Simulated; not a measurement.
# B2 (singlet): correlated methods under varied settings at distance B1–B2 = 4.336 Å

Aim: run B2 (singlet) at one geometry under a spread of methods and options, and see what each costs and gives.

Computed with an electronic-structure code, Gaussian basis. Level: the settings change from run to run.

29 further runs of the same task are left out: 6 for a known fault of the program, 19 that didn't finish, 4 set aside as unsound or not needed.

## Step 1: The system

The geometry derives from a PBE0/def2-TZVP stationary point (not a proven minimum). One bond is set to the value named and the two fragments are kept rigid.

2 atoms, charge 0, spin multiplicity 1.

Atoms are counted from 1 here; the program's logs count them from 0.

No contacts short enough for the rule that draws bonds.

## Step 2: BCCD/cc-pVDZ

The input, in.yaml:

```yaml
crystal:
  periodic: [false, false, false]
  atoms:
    - {symbol: B, position_ang: [0.000000, 0.000000, 0.000000]}
    - {symbol: B, position_ang: [0.000000, 0.000000, 4.336000]}
basis:
  gaussian: {orbitals: cc-pVDZ}
magnetization: {spin_polarized: false}
hamiltonian: {xc: {name: PBE}}
correlation: {method: bccd, electrons: outside_noble_gas}
```

Launch:

```bash
$ dft run in.yaml --threads 1 --pin off --events-out ev --progress --plain --max-ram 2393MiB
```

Standard output, cut to the lines that bear on the results:

```text
Functional definition: PBE
  name "PBE"
  cite "Perdew, Burke & Ernzerhof, Phys. Rev. Lett. 77, 3865 (1996) doi:10.1103/PhysRevLett.77.3865"
  parent pbe
[...]
266 factors; integrals over basis functions are off by at most 3.4e-4 eV
[...]
mean field -1338.69816178 eV, -49.1962500431 hartree, gradient 1.9e-6 eV, S^2 0.000000; 15 other end points of the search recorded, 0 dependent functions left out; unrestricted orbitals would lower it
[...]
unrestricted determinant -1335.00099350 eV, -49.0603816150 hartree, S^2 1.0156
2 core orbitals not correlated: weight in the atoms' cores, before any rotation towards them, 1.000 or more for the frozen orbitals, at most 0.000 for the correlated occupied ones
reference -1331.33197464 eV, -48.9255476587 hartree; 3, 3 occupied and 23, 23 virtual orbitals, 266 factors
second order -4.71093012 eV of doubles, -0.29058206 eV of singles
cycle   1  -4.21713644 eV  change    -1.3e0 eV  update   1.5e-1
[...]
cycle  20  -6.38933111 eV  change    2.2e-6 eV  update   4.8e-7
WARN: these amplitudes may be one of several solutions (largest doubles amplitude 0.70, level shift 7.56 eV)
Total energy: -1337.72130575 eV, -49.1603512462 hartree
```

It took 1.5 s on 1 thread of AMD EPYC 7B13, shared host.

From the report: correlation -6.3893 eV; largest double amplitude 0.70. The report flags that the cluster equations may have other roots.

## Step 3: CISD/cc-pVDZ

The input, in.yaml:

```yaml
crystal:
  periodic: [false, false, false]
  atoms:
    - {symbol: B, position_ang: [0.000000, 0.000000, 0.000000]}
    - {symbol: B, position_ang: [0.000000, 0.000000, 4.336000]}
basis:
  gaussian: {orbitals: cc-pVDZ}
hamiltonian: {pseudopotentials: {relativity: scalar}}
correlation: {active_space: {ras: {orbitals: [3, 0, 23], electrons: 6, max_holes: 2, max_particles: 2}, fixed_orbitals: true}}
```

Same command.

Standard output:

```text
Functional definition: HF
  name "HF"
  cite "Fock, Z. Phys. 61, 126 (1930) doi:10.1007/BF01340294"
  parent pbe
  exchange = exact_x
  correlation = 0
266 factors; integrals over basis functions are off by at most 3.4e-4 eV
mean field evaluation 1: about -1331.9743 eV, gradient 3.6e0 eV
mean field evaluation 2: about -1331.9735 eV, gradient 3.6e0 eV
mean field evaluation 4: about -1332.1009 eV, gradient 3.2e-1 eV
mean field evaluation 8: about -1332.1018 eV, gradient 2.5e-4 eV
mean field evaluation 16: about -1331.2147 eV, gradient 5.6e-7 eV
mean field evaluation 32: about -1331.4545 eV, gradient 2.3e0 eV
mean field -1332.10179723 eV, -48.9538381173 hartree, gradient 2.1e-6 eV, S^2 0.000000; 9 other end points of the search recorded, 0 dependent functions left out
reference -1332.10179723 eV, -48.9538381173 hartree; 5, 5 occupied and 23, 23 virtual orbitals, 266 factors
state -1337.26569852 eV, -49.1436079892 hartree
Total energy: -1337.26569852 eV, -49.1436079892 hartree
Relativity: scalar
```

Run time: 0.33 s. Hardware: 1 thread of AMD EPYC 7B13, shared host.

From the report: 946 determinants.

## Step 4: CCSD(T) on RHF/cc-pVDZ

The input, in.yaml:

```yaml
crystal:
  periodic: [false, false, false]
  atoms:
    - {symbol: B, position_ang: [0.000000, 0.000000, 0.000000]}
    - {symbol: B, position_ang: [0.000000, 0.000000, 4.336000]}
basis:
  gaussian: {orbitals: cc-pVDZ}
magnetization: {spin_polarized: false}
correlation: {method: ccsd_t, electrons: valence}
```

The command is unchanged.

Standard output, cut to the lines that bear on the results:

```text
Functional definition: HF
  name "HF"
  cite "Fock, Z. Phys. 61, 126 (1930) doi:10.1007/BF01340294"
  parent pbe
[...]
266 factors; integrals over basis functions are off by at most 3.4e-4 eV
[...]
mean field -1331.74813576 eV, -48.9408412980 hartree, gradient 2.1e-6 eV, S^2 0.000000; 11 other end points of the search recorded, 0 dependent functions left out; unrestricted orbitals would lower it
[...]
determinant -1331.74813576 eV, -48.9408412980 hartree, with singles and doubles -1337.25268334 eV, -49.1431296905 hartree
determinant -1330.86090770 eV, -48.9082362680 hartree, with singles and doubles -1336.89960554 eV, -49.1301543206 hartree
determinant -1330.43380768 eV, -48.8925406318 hartree, with singles and doubles -1336.73282093 eV, -49.1240250990 hartree
determinant -1329.80196095 eV, -48.8693206929 hartree, with singles and doubles -1336.43512303 eV, -49.1130849029 hartree
determinant -1331.74813576 eV, -48.9408412980 hartree, with singles and doubles -1337.76580250 eV, -49.1619864715 hartree
determinant -1330.86090770 eV, -48.9082362680 hartree, with singles and doubles -1337.67655825 eV, -49.1587068059 hartree
determinant -1330.43380768 eV, -48.8925406318 hartree, with singles and doubles -1337.64526283 eV, -49.1575567204 hartree
[...]
unrestricted determinant -1335.00099367 eV, -49.0603816212 hartree, S^2 1.0156
2 core orbitals not correlated: weight in the atoms' cores, before any rotation towards them, 1.000 or more for the frozen orbitals, at most 0.000 for the correlated occupied ones
reference -1331.74813576 eV, -48.9408412980 hartree; 3, 3 occupied and 23, 23 virtual orbitals, 266 factors
second order -3.97523462 eV of doubles, -0.00000000 eV of singles
cycle   1  -3.87160533 eV  change    -1.3e0 eV  update   1.6e-1
[...]
cycle  20  -6.01765851 eV  change    4.9e-6 eV  update   5.8e-7
perturbative correction -0.57377768 eV, -0.0210859409 hartree
WARN: these amplitudes may be one of several solutions (largest doubles amplitude 0.70, level shift 5.91 eV)
Total energy: -1338.33957196 eV, -49.1830721102 hartree
```

Run time: 1.3 s. Hardware: 1 thread of AMD EPYC 7B13, shared host.

From the report: correlation -6.5914 eV; T1 0.054; largest double amplitude 0.70. The report flags that the cluster equations may have other roots.

## Step 5: BCCD/cc-pVDZ

in.yaml, as its differences from that of step 4:

```diff
@@ -8,2 +8,3 @@
 magnetization: {spin_polarized: false}
-correlation: {method: ccsd_t, electrons: valence}
+hamiltonian: {xc: {name: r2SCAN}}
+correlation: {method: bccd, electrons: all, diis_vectors: 1}
```

The command is unchanged.

Standard output, cut to the lines that bear on the results:

```text
Functional definition: r2SCAN
  name "r2SCAN"
  cite "Furness, Kaplan, Ning, Perdew & Sun, J. Phys. Chem. Lett. 11, 8208 (2020) doi:10.1021/acs.jpclett.0c02405"
  cite "Furness, Kaplan, Ning, Perdew & Sun, J. Phys. Chem. Lett. 11, 9248 (2020) doi:10.1021/acs.jpclett.0c03077"
  parent r2scan
[...]
266 factors; integrals over basis functions are off by at most 3.4e-4 eV
[...]
mean field -1339.65548115 eV, -49.2314308812 hartree, gradient 1.4e-7 eV, S^2 0.000000; 13 other end points of the search recorded, 0 dependent functions left out; unrestricted orbitals would lower it
unrestricted determinant -1335.00099305 eV, -49.0603815984 hartree, S^2 1.0156
reference -1331.43336147 eV, -48.9292735559 hartree; 5, 5 occupied and 23, 23 virtual orbitals, 266 factors
second order -4.68132289 eV of doubles, -0.23824837 eV of singles
cycle   1  -4.21267652 eV  change    -1.3e0 eV  update   1.5e-1
[...]
cycle  35  -6.36431337 eV  change   -2.7e-8 eV  update   4.4e-6
WARN: these amplitudes may be one of several solutions (largest doubles amplitude 0.70, level shift 7.40 eV)
Total energy: -1337.79767484 eV, -49.1631577584 hartree
```

Run time: 2.2 s. Hardware: 1 thread of AMD EPYC 7B13, shared host.

From the report: correlation -6.3643 eV; largest double amplitude 0.70. The report flags that the cluster equations may have other roots.

## Step 6: BCCD(T)/STO-3G

The input, in.yaml:

```yaml
crystal:
  periodic: [false, false, false]
  atoms:
    - {symbol: B, position_ang: [0.000000, 0.000000, 0.000000]}
    - {symbol: B, position_ang: [0.000000, 0.000000, 4.336000]}
basis:
  gaussian: {orbitals: STO-3G}
magnetization: {spin_polarized: false}
hamiltonian: {xc: {name: PBE}, pseudopotentials: {relativity: none}}
correlation: {method: bccd_t, electrons: valence}
scf: {omitted_lower_state_checks: [cluster_reference]}
```

The command is unchanged.

Standard output, cut to the lines that bear on the results:

```text
Functional definition: PBE
  name "PBE"
  cite "Perdew, Burke & Ernzerhof, Phys. Rev. Lett. 77, 3865 (1996) doi:10.1103/PhysRevLett.77.3865"
  parent pbe
[...]
117 factors; integrals over basis functions are off by at most 7.3e-6 eV
[...]
mean field -1317.27486764 eV, -48.4089585047 hartree, gradient 2.4e-6 eV, S^2 0.000000; 20 other end points of the search recorded, 0 dependent functions left out; unrestricted orbitals would lower it
2 core orbitals not correlated: weight in the atoms' cores, before any rotation towards them, 1.000 or more for the frozen orbitals, at most 0.000 for the correlated occupied ones
reference -1308.29548651 eV, -48.0789723349 hartree; 3, 3 occupied and 5, 5 virtual orbitals, 117 factors
second order -6.42292686 eV of doubles, -0.00725155 eV of singles
cycle   1  -3.14144213 eV  change    -1.4e0 eV  update   1.7e-1
[...]
cycle  21  -8.13366887 eV  change    5.1e-7 eV  update   7.9e-8
perturbative correction -0.00499481 eV, -0.0001835558 hartree
WARN: these amplitudes may be one of several solutions (largest doubles amplitude 0.95, level shift 15.00 eV)
Total energy: -1316.43415020 eV, -48.3780627086 hartree
Checks for a lower state left out: cluster_reference
```

It took 1.4 s on 1 thread of AMD EPYC 7B13, shared host.

From the report: correlation -8.1387 eV; largest double amplitude 0.95. The report flags that the cluster equations may have other roots.

## Step 7: HF/cc-pVDZ

The input, in.yaml:

```yaml
crystal:
  periodic: [false, false, false]
  atoms:
    - {symbol: B, position_ang: [0.000000, 0.000000, 0.000000]}
    - {symbol: B, position_ang: [0.000000, 0.000000, 4.336000]}
basis:
  gaussian: {orbitals: cc-pVDZ, fitting: {mean_field: def2-universal-jkfit}}
magnetization: {spin_polarized: true, initial_magnetization: 0}
hamiltonian: {xc: hf, pseudopotentials: {relativity: scalar}}
output: {forces: true, orbitals: {seedname: orbitals}}
```

Launched as before.

Standard output, cut to the lines that bear on the results:

```text
Functional definition: HF
  name "HF"
  cite "Fock, Z. Phys. 61, 126 (1930) doi:10.1007/BF01340294"
  parent pbe
[...]
150 factors; integrals over basis functions are off by at most 4.4e-2 eV
[...]
mean field -1335.35531621 eV, -49.0734027344 hartree, gradient 1.4e-9 eV, S^2 1.015617; 7 other end points of the search recorded, 0 dependent functions left out
[...]
reference -1335.35531621 eV, -49.0734027344 hartree; 5, 5 occupied and 23, 23 virtual orbitals, 150 factors
Total energy: -1335.35531621 eV, -49.0734027344 hartree
Relativity: scalar
Atom 0 at     0.000000     0.000000     0.000000 Å, force    -0.000000    -0.000000     0.007003 eV/Å
Atom 1 at     0.000000     0.000000     4.336000 Å, force     0.000000     0.000000    -0.007003 eV/Å
Dipole moment:     0.000000    -0.000000    -0.034871 e Å
```

It took 0.66 s on 1 thread of AMD EPYC 7B13, shared host.

From the report: ⟨S²⟩ of the determinant 1.016 (pure singlet: 0.00). The determinant is far from a pure spin state, so its energy mixes those of several spin states (harmless only where they are near-degenerate, as at dissociation).

## Step 8: HF/6-31++G**

The input, in.yaml:

```yaml
crystal:
  periodic: [false, false, false]
  atoms:
    - {symbol: B, position_ang: [0.000000, 0.000000, 0.000000]}
    - {symbol: B, position_ang: [0.000000, 0.000000, 4.336000]}
basis:
  gaussian: {orbitals: "6-31++G**"}
magnetization: {spin_polarized: true, initial_magnetization: 0}
hamiltonian: {xc: hf}
output: {orbitals: {seedname: orbitals}}
```

Launched as before.

Standard output, cut to the lines that bear on the results:

```text
Functional definition: HF
  name "HF"
  cite "Fock, Z. Phys. 61, 126 (1930) doi:10.1007/BF01340294"
  parent pbe
[...]
434 factors; their error is unknown
[...]
mean field -1334.79553918 eV, -49.0528313078 hartree, gradient 2.5e-6 eV, S^2 1.009652; 5 other end points of the search recorded, 0 dependent functions left out
reference -1334.79553918 eV, -49.0528313078 hartree; 5, 5 occupied and 33, 33 virtual orbitals, 434 factors
Total energy: -1334.79553918 eV, -49.0528313078 hartree
```

It took 0.78 s on 1 thread of AMD EPYC 7B13, shared host.

From the report: ⟨S²⟩ of the determinant 1.010 (pure singlet: 0.00). The determinant is far from a pure spin state, so its energy mixes those of several spin states (harmless only where they are near-degenerate, as at dissociation).

## Step 9: BCCD(T) on RHF/cc-pVTZ-DK

The input, in.yaml:

```yaml
crystal:
  periodic: [false, false, false]
  atoms:
    - {symbol: B, position_ang: [0.000000, 0.000000, 0.000000]}
    - {symbol: B, position_ang: [0.000000, 0.000000, 4.336000]}
basis:
  gaussian: {orbitals: cc-pVTZ-DK}
magnetization: {spin_polarized: false}
correlation: {method: bccd_t, electrons: all}
scf: {lower_state_search: full}
output: {forces: true}
```

Same command.

Standard output, cut to the lines that bear on the results:

```text
Functional definition: HF
  name "HF"
  cite "Fock, Z. Phys. 61, 126 (1930) doi:10.1007/BF01340294"
  parent pbe
[...]
350 factors; integrals over basis functions are off by at most 6.6e-4 eV
[...]
mean field -1332.28613281 eV, -48.9606123248 hartree, gradient 8.7e-7 eV, S^2 0.000000; 11 other end points of the search recorded, 0 dependent functions left out; unrestricted orbitals would lower it
[...]
determinant -1332.28613281 eV, -48.9606123248 hartree, with singles and doubles -1338.92983440 eV, -49.2047638549 hartree
determinant -1331.44273254 eV, -48.9296179364 hartree, with singles and doubles -1338.04373307 eV, -49.1722002318 hartree
determinant -1330.94671831 eV, -48.9113897498 hartree, with singles and doubles -1337.87866925 eV, -49.1661342481 hartree
determinant -1330.30798646 eV, -48.8879167872 hartree, with singles and doubles -1337.57392972 eV, -49.1549352771 hartree
[...]
determinant -1332.28613281 eV, -48.9606123248 hartree, with singles and doubles -1338.86212892 eV, -49.2022757243 hartree
determinant -1331.44273254 eV, -48.9296179364 hartree, with singles and doubles -1338.74712790 eV, -49.1980495150 hartree
unrestricted determinant -1335.47997359 eV, -49.0779838084 hartree, S^2 1.0215
reference -1332.28613281 eV, -48.9606123248 hartree; 5, 5 occupied and 55, 55 virtual orbitals, 350 factors
second order -4.75227246 eV of doubles, -0.00000000 eV of singles
cycle   1  -6.60683797 eV  change   -3.1e-2 eV  update   2.3e-2
[...]
cycle  20  -6.57143952 eV  change    6.1e-7 eV  update   9.6e-8
perturbative correction -0.73411717 eV, -0.0269783084 hartree
WARN: these amplitudes may be one of several solutions (largest doubles amplitude 0.66, level shift 5.28 eV)
[...]
Total energy: -1339.59168950 eV, -49.2290865812 hartree
Relativity: scalar
Atom 0 at     0.000000     0.000000     0.000000 Å, force     0.000000     0.000000    -0.093001 eV/Å
Atom 1 at     0.000000     0.000000     4.336000 Å, force    -0.000000    -0.000000     0.093001 eV/Å
Dipole moment:     0.000000    -0.000000    -0.000000 e Å
```

Run time: 9.5 s. Hardware: 1 thread of AMD EPYC 7B13, shared host.

From the report: correlation -7.3056 eV; largest double amplitude 0.66. The report flags that the cluster equations may have other roots.

## Step 10: CCSD on UHF/pcseg-2

The input, in.yaml:

```yaml
crystal:
  periodic: [false, false, false]
  atoms:
    - {symbol: B, position_ang: [0.000000, 0.000000, 0.000000]}
    - {symbol: B, position_ang: [0.000000, 0.000000, 4.336000]}
basis:
  gaussian: {orbitals: pcseg-2}
magnetization: {spin_polarized: true, initial_magnetization: 0}
correlation: {method: ccsd, electrons: outside_noble_gas}
```

Launched as before.

Standard output, cut to the lines that bear on the results:

```text
Functional definition: HF
  name "HF"
  cite "Fock, Z. Phys. 61, 126 (1930) doi:10.1007/BF01340294"
  parent pbe
[...]
358 factors; integrals over basis functions are off by at most 9.3e-4 eV
[...]
mean field -1334.95834420 eV, -49.0588142820 hartree, gradient 1.4e-6 eV, S^2 1.016730; 28 other end points of the search recorded, 0 dependent functions left out
determinant -1334.95834420 eV, -49.0588142820 hartree, with singles and doubles -1338.44339696 eV, -49.1868876086 hartree
determinant -1334.95575073 eV, -49.0587189739 hartree, with singles and doubles -1338.44356599 eV, -49.1868938207 hartree
determinant -1334.94530001 eV, -49.0583349168 hartree, with singles and doubles -1338.42709125 eV, -49.1862883850 hartree
determinant -1334.93873448 eV, -49.0580936382 hartree, with singles and doubles -1338.42082271 eV, -49.1860580204 hartree
[...]
determinant -1334.95575073 eV, -49.0587189739 hartree, with singles and doubles -1338.33394237 eV, -49.1828652267 hartree
determinant -1334.94530001 eV, -49.0583349168 hartree, with singles and doubles -1338.31984542 eV, -49.1823471735 hartree
determinant -1334.93873448 eV, -49.0580936382 hartree, with singles and doubles -1338.31409454 eV, -49.1821358325 hartree
determinant -1334.92355501 eV, -49.0575358028 hartree, with singles and doubles -1338.30932852 eV, -49.1819606845 hartree
determinant -1331.84339312 eV, -48.9443419412 hartree, with singles and doubles -1337.48829235 eV, -49.1517881618 hartree
2 core orbitals not correlated: weight in the atoms' cores, before any rotation towards them, 1.000 or more for the frozen orbitals, at most 0.000 for the correlated occupied ones
reference -1334.95834420 eV, -49.0588142820 hartree; 3, 3 occupied and 55, 55 virtual orbitals, 358 factors
second order -2.28130473 eV of doubles, -0.00000000 eV of singles
cycle   1  -3.37620044 eV  change    1.9e-6 eV  update   5.5e-6
Total energy: -1338.33454464 eV, -49.1828873597 hartree
```

Run time: 15 s. Hardware: 1 thread of AMD EPYC 7B13, shared host.

From the report: ⟨S²⟩ of the determinant 1.017 (pure singlet: 0.00); correlation -3.3762 eV; T1 0.013; largest double amplitude 0.10. The determinant is far from a pure spin state, so its energy mixes those of several spin states (harmless only where they are near-degenerate, as at dissociation).

## Step 11: All runs side by side

Where basis and cores are those of an earlier FCI/cc-pVDZ run (-1338.2741 eV), and the state is the same kind, the miss against it is given. † marks a result that the program doubts.

```csv
level,correlated,functions,energy (eV),from FCI (meV),time
BCCD/cc-pVDZ (on PBE orbitals) †,outside noble gas,28,-1337.7213,552.7,1.5 s
CISD/cc-pVDZ (relativity set),outside noble gas,28,-1337.2657,,0.33 s
CCSD(T) on RHF/cc-pVDZ †,valence,28,-1338.3396,-65.5,1.3 s
BCCD/cc-pVDZ (on r2SCAN orbitals) †,all,28,-1337.7977,,2.2 s
BCCD(T)/STO-3G (on PBE orbitals) †,valence,10,-1316.4342,,1.4 s
HF/cc-pVDZ (relativity set),,28,-1335.3553,,0.66 s
HF/6-31++G**,,38,-1334.7955,,0.78 s
BCCD(T) on RHF/cc-pVTZ-DK †,all,60,-1339.5917,,9.5 s
CCSD on UHF/pcseg-2,outside noble gas,60,-1338.3345,,15 s
```

## Step 12: Results

| quantity | value |
| --- | --- |
| runs | 9 |
| quickest | CISD/cc-pVDZ (relativity set), 0.33 s |
| slowest | CCSD on UHF/pcseg-2, 15 s |

In words: Total energies in different bases, with other cores or another treatment of relativity can't be set against each other. CCSD on UHF/pcseg-2 took 44 times as long as CISD/cc-pVDZ (relativity set); the jobs differ in more than the method. Among the correlated runs with a miss given, it spans -66 to +553 meV. Cores frozen from Kohn-Sham orbitals shift the total energy.
